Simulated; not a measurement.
Band gap of zinc-blende BeSe at the measured cell as the share of exact exchange is varied in the full-range PBE0 form (plane-wave PAW, no spin–orbit coupling; the standard share is 25 %).

```tsv
exact exchange (%)	gap (eV)
10	3.22
15	3.52
30	4.45
35	4.76
40	5.07
50	5.71
75	7.33
```

Where the gap is open it grows by about 0.63 eV for each 10 % of exact exchange.

The reference gap, 4 eV (measured, temperature not stated, no zero-point or thermal correction; as tabulated in Das et al. (2018), arXiv:1807.05623), is met at about 23 %; that share is tuned to the measurement and also absorbs what the calculation leaves out.
